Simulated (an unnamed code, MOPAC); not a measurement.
Lattice parameter a of zinc-blende ZnS: levels of theory against measurement

Reference value: 5.41 Å (measured, room temperature, no zero-point or thermal correction; as tabulated in Albrecht et al. (1997), arXiv:cond-mat/9706128).

```json
[
 {"level (code)": "MNDO semi-empirical Hartree-Fock (MOPAC)", "value (Å)": "5.427"},
 {"level (code)": "PBE (unnamed code)", "value (Å)": "(withheld)"},
 {"level (code)": "PBE-D4 (unnamed code)", "value (Å)": "5.377"},
 {"level (code)": "r²SCAN+rVV10 (unnamed code)", "value (Å)": "5.368"},
 {"level (code)": "HSE06 (unnamed code)", "value (Å)": "5.425"}
]
```

**Question.** Some entries are withheld; supply them.

**Answer.** 
- PBE (unnamed code), value (Å): 5.443

Differences against the reference: MNDO semi-empirical Hartree-Fock (MOPAC) +0.31 %, PBE +0.61 %, PBE-D4 -0.61 %, r²SCAN+rVV10 -0.78 %, HSE06 +0.28 %.

The reference is not for a static lattice or low temperature, so close values are not ranked against it.

Published values of wave-function and many-body methods: 5.591 Å (published HF value, static lattice; Albrecht et al. (1997), arXiv:cond-mat/9706128).

The measured value isn't corrected to a static lattice, so vibrations enter the comparison. A static lattice is as a rule a little smaller than the measured one.  MNDO semi-empirical Hartree-Fock (MOPAC): the method was fitted mainly to molecules. MNDO semi-empirical Hartree-Fock (MOPAC): the run uses a supercell at the zone centre in place of a k mesh. Cutoffs and k meshes differ between the levels. The unnamed code's density-functional and Hartree–Fock values are scalar-relativistic unless marked +SOC, with PAW data made under PBE.

Differences are worked out from the printed values.
